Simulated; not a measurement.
# C₄H₄OS: single points with varied inputs, part 2 of 2

Gaussian basis; the settings change from run to run. The steps go on from the part before.

## 9. wB97X-V/def2-TZVPP

This run has coordinates scaled by 1.05, a grid of angular degree 23.

File in.yaml:

```yaml
crystal:
  periodic: [false, false, false]
  atoms:
    - {symbol: O, position_ang: [-1.047781, -1.794467, -1.373365]}
    - {symbol: C, position_ang: [-0.466009, -0.695195, -0.697328]}
    - {symbol: C, position_ang: [0.086639, -0.610077, 0.620126]}
    - {symbol: C, position_ang: [0.593822, 0.760322, 0.919397]}
    - {symbol: C, position_ang: [0.417591, 1.672611, -0.162225]}
    - {symbol: S, position_ang: [-0.373429, 0.878753, -1.574654]}
    - {symbol: H, position_ang: [-1.029652, -2.597360, -0.761119]}
    - {symbol: H, position_ang: [0.129439, -1.486201, 1.343420]}
    - {symbol: H, position_ang: [1.072540, 1.051251, 1.907783]}
    - {symbol: H, position_ang: [0.703990, 2.766710, -0.218990]}
basis:
  gaussian: {orbitals: def2-TZVPP, final_grid: {core_spheres: 8, valence_spheres: 7, degree: 23}}
hamiltonian: {xc: {name: wB97X-V}}
output: {forces: true}
```

Run with:

```console
$ dft run in.yaml --threads 4 --pin off --events-out ev --progress --plain --max-ram 10444MiB
```

What it wrote:

```text
Functional definition: wB97X-V
  name "wB97X-V"
  cite "Mardirossian & Head-Gordon, Phys. Chem. Chem. Phys. 16, 9904 (2014) doi:10.1039/C3CP54374A"
  cite "Becke, J. Chem. Phys. 107, 8554 (1997) doi:10.1063/1.475007"
  cite "Vydrov & Van Voorhis, J. Chem. Phys. 133, 244103 (2010) doi:10.1063/1.3521275"
  parameter omega = 0.3/bohr
  parameter cx = 0.167
  parameter cx1 = 0.603
  parameter cx2 = 1.194
  parameter css0 = 0.556
  parameter css1 = -0.257
  parameter cos0 = 1.219
  parameter cos1 = -1.850
  parameter b = 6.0
  parameter c = 0.01
  exchange = spin_sum(e_x_unif_sr(omega)*poly(b97_u_x, 1 - cx, cx1, cx2)) + cx*exact_x_sr(omega) + exact_x_lr(omega)
  correlation = spin_sum(e_c_pw_same_spin*poly(b97_u_same, css0, css1))
      + integral(e_c_pw_opposite_spin*poly(b97_u_opposite, cos0, cos1)) + vv10(b, c)
1398 factors; their error is unknown
310 factors; integrals over basis functions are off by at most 8.2e-6 eV
mean field evaluation 1: about -17088.4104 eV, gradient 4.8e1 eV
mean field evaluation 2: about -17089.3341 eV, gradient 4.5e1 eV
mean field evaluation 4: about -17093.3353 eV, gradient 2.2e0 eV
mean field evaluation 8: about -17093.3576 eV, gradient 1.0e-1 eV
mean field evaluation 16: about -17093.3603 eV, gradient 1.1e-3 eV
mean field -17093.36025573 eV, -628.1694031024 hartree, gradient 4.6e-5 eV, S^2 0.000000; 0 other end points of the search recorded, 0 dependent functions left out
the calculation of the forces begins
reference -17093.36025383 eV, -628.1694030324 hartree; 26, 26 occupied and 227, 227 virtual orbitals, 1398 factors
Total energy: -17093.36025383 eV, -628.1694030324 hartree
Atom 0 at    -1.047781    -1.794467    -1.373365 Å, force     0.928245     0.233514     2.152604 eV/Å
Atom 1 at    -0.466009    -0.695195    -0.697328 Å, force     0.597502     0.226960     1.329844 eV/Å
Atom 2 at     0.086639    -0.610077     0.620126 Å, force    -0.498402     0.496878    -1.592308 eV/Å
Atom 3 at     0.593822     0.760322     0.919397 Å, force    -0.519470     0.532344    -1.669740 eV/Å
Atom 4 at     0.417591     1.672611    -0.162225 Å, force     0.000905    -1.544090     1.089468 eV/Å
Atom 5 at    -0.373429     0.878753    -1.574654 Å, force     0.658030    -0.991754     2.337710 eV/Å
Atom 6 at    -1.029652    -2.597360    -0.761119 Å, force     0.054966     1.823236    -1.150476 eV/Å
Atom 7 at     0.129439    -1.486201     1.343420 Å, force    -0.068034     1.303006    -1.086331 eV/Å
Atom 8 at     1.072540     1.051251     1.907783 Å, force    -0.715336    -0.434394    -1.477477 eV/Å
Atom 9 at     0.703990     2.766710    -0.218990 Å, force    -0.438406    -1.645700     0.066706 eV/Å
Dipole moment:     0.083525    -0.181161     0.336243 e Å
```

Wall time 10 s (4 threads of Arm Neoverse N1, shared host); peak memory 0.86 GiB.

Largest force 2.623 eV/Å, dipole 1.88 D.

## 10. r2SCAN50/aug-pcseg-2

This run has multiplicity 3.

File in.yaml:

```yaml
crystal:
  periodic: [false, false, false]
  atoms:
    - {symbol: O, position_ang: [-0.997887, -1.709016, -1.307966]}
    - {symbol: C, position_ang: [-0.443818, -0.662091, -0.664122]}
    - {symbol: C, position_ang: [0.082513, -0.581026, 0.590597]}
    - {symbol: C, position_ang: [0.565545, 0.724116, 0.875616]}
    - {symbol: C, position_ang: [0.397706, 1.592963, -0.154500]}
    - {symbol: S, position_ang: [-0.355647, 0.836907, -1.499670]}
    - {symbol: H, position_ang: [-0.980621, -2.473676, -0.724876]}
    - {symbol: H, position_ang: [0.123275, -1.415430, 1.279448]}
    - {symbol: H, position_ang: [1.021467, 1.001192, 1.816936]}
    - {symbol: H, position_ang: [0.670467, 2.634962, -0.208562]}
basis:
  gaussian: {orbitals: aug-pcseg-2}
magnetization: {spin_polarized: true, initial_magnetization: 2}
hamiltonian: {xc: {name: r2SCAN50}}
output: {forces: true}
```

The command is unchanged.

What it wrote:

```text
Functional definition: r2SCAN50
  name "r2SCAN50"
  cite "Bursch, Neugebauer, Ehlert & Grimme, J. Chem. Phys. 156, 134105 (2022) doi:10.1063/5.0086040"
  cite "Furness, Kaplan, Ning, Perdew & Sun, J. Phys. Chem. Lett. 11, 8208 (2020) doi:10.1021/acs.jpclett.0c02405"
  cite "Furness, Kaplan, Ning, Perdew & Sun, J. Phys. Chem. Lett. 11, 9248 (2020) doi:10.1021/acs.jpclett.0c03077"
  parent r2scan
  parameter a = 0.5
  parameter k0 = 0.174
  parameter k1 = 0.065
  parameter a1 = 4.9479
  exchange = (1 - a)*r2scan_x(k0 = k0, k1 = k1, a1 = a1) + a*exact_x
  correlation = r2scan_c
1764 factors; their error is unknown
mean field evaluation 1: about -17077.7377 eV, gradient 4.5e1 eV
mean field evaluation 2: about -17066.0080 eV, gradient 6.0e1 eV
mean field evaluation 4: about -17087.8244 eV, gradient 5.8e0 eV
mean field evaluation 8: about -17088.1273 eV, gradient 2.6e-1 eV
mean field evaluation 16: about -17088.2828 eV, gradient 2.0e-2 eV
mean field evaluation 32: about -17088.2828 eV, gradient 3.6e-5 eV
mean field -17088.28284485 eV, -627.9828116941 hartree, gradient 3.6e-5 eV, S^2 2.062216; 2 other end points of the search recorded, 1 dependent functions left out
the calculation of the forces begins
reference -17088.28286740 eV, -627.9828125229 hartree; 27, 25 occupied and 344, 346 virtual orbitals, 1764 factors
Total energy: -17088.28286740 eV, -627.9828125229 hartree
Atom 0 at    -0.997887    -1.709016    -1.307966 Å, force     0.420977     0.198547     0.911421 eV/Å
Atom 1 at    -0.443818    -0.662091    -0.664122 Å, force    -0.624868    -1.259865    -0.670492 eV/Å
Atom 2 at     0.082513    -0.581026     0.590597 Å, force     1.569780     2.215927     2.351799 eV/Å
Atom 3 at     0.565545     0.724116     0.875616 Å, force     0.061001    -6.253423     4.555191 eV/Å
Atom 4 at     0.397706     1.592963    -0.154500 Å, force    -0.665543     3.608340    -4.199662 eV/Å
Atom 5 at    -0.355647     0.836907    -1.499670 Å, force    -0.449454     1.303029    -2.037620 eV/Å
Atom 6 at    -0.980621    -2.473676    -0.724876 Å, force    -0.037586     0.527588    -0.466959 eV/Å
Atom 7 at     0.123275    -1.415430     1.279448 Å, force     0.028390     0.329458    -0.160724 eV/Å
Atom 8 at     1.021467     1.001192     1.816936 Å, force    -0.195142    -0.254109    -0.307531 eV/Å
Atom 9 at     0.670467     2.634962    -0.208562 Å, force    -0.107555    -0.415491     0.024576 eV/Å
Dipole moment:     0.099926    -0.268461     0.438528 e Å
```

Wall time 2 min (4 threads of Arm Neoverse N1, shared host); peak memory 2.4 GiB.

Largest force 7.737 eV/Å, dipole 2.52 D, ⟨S²⟩ 2.062.

## 11. All runs side by side

```csv
level,charge,multiplicity,geometry,functions,energy (eV),time
RPA/def2-mTZVPP,0,3,scaled,147,-17071.820,6 s
rPW86-PBE/def2-TZVPD,0,1,relaxed,270,-17120.706,14 s
BHLYP/cc-pVDZ,0,1,relaxed,108,-17091.405,1.9 s
rPW86-PBE/6-31++G**,0,1,relaxed,142,-17117.569,6 s
B3LYP/aug-pcseg-2,0,1,shaken,372,-17092.965,20 s
wB97M-V/x2c-TZVPPall,0,1,relaxed,253,-17127.414,20 s
PBE0-DH/aug-pcseg-2,0,1,scaled,372,-17085.716,15 s
wB97X-V/def2-TZVPP,0,1,scaled,253,-17093.360,10 s
r2SCAN50/aug-pcseg-2,0,3,relaxed,372,-17088.283,2 min
```

## 12. Results

What follows sums up all 2 parts.

| quantity | value |
| --- | --- |
| runs | 9 |
| quickest | BHLYP/cc-pVDZ, 1.9 s |
| slowest | r2SCAN50/aug-pcseg-2, 2 min |
| spread of total energies, same state and geometry | 36.0 eV |
| dipole, same state and geometry | 1.67 to 1.79 D |

In words: Run time spans a factor of 65, from BHLYP/cc-pVDZ to r2SCAN50/aug-pcseg-2. The jobs differ in tasks and options as well as level. Total energies at one charge and spin differ by 36 eV between levels, so only differences within one level mean anything. Some of these runs are scalar-relativistic and others not, which shifts the totals of all-electron atoms past neon by eV; core potentials, where a basis has them, take the core out of the total altogether. At the PBE0-D4/def2-TZVP geometry and in the same state, runs without warnings or point charges leave forces up to 0.63 eV/Å (BHLYP/cc-pVDZ), against 14.5 eV/Å where the atoms were moved.
